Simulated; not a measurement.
## Data sheet: Au (DFT)

Au:
```
Au
1.0
    0.00000     2.04082     2.04082
    2.04082     0.00000     2.04082
    2.04082     2.04082     0.00000
Au
1
Direct
  0.00000   0.00000   0.00000
```

Space group Fm-3m (No. 225), fcc (Cu type); conventional cell a = b = c = 4.0816 Å, α = β = γ = 90.00°.

Method: plane-wave PAW PBEsol. The cell and atoms are relaxed at this level. Other levels are named where they apply.

**Cell and energy**

```
Property               Value
---------------  -----------
Volume per atom     17.00 Å³
Density          19.24 g/cm³
```

**Electronic structure**

```
Quantity                                                                    Result
------------------------------------  --------------------------------------------
Electronic character                                             metallic (no gap)
Density of states at the Fermi level  0.28 states/eV per atom (mean over ±0.08 eV)
```

Measured values beside these (the calculation is for a static lattice, so differences also hold thermal and zero-point effects unless the basis says static lattice):

| quantity | measured | PBEsol | basis and source |
|---|---|---|---|
| a (Å) | 4.062 | 4.082 | static lattice; 0 K; static lattice: zero-point anharmonic expansion removed; as given in Daniel Mejia-Rodriguez, S. B. Trickey, Physical review. B. (2018), arXiv:1807.09216 |

Symmetry was held in the PBEsol relaxation. Scalar-relativistic: spin–orbit coupling is off unless named, which matters more the heavier the elements.

Potentials: the earlier of the program's two PAW sets. The files were generated under PBE; for other functionals the program regenerates the frozen cores, and for LDA and PBEsol the local potential too.
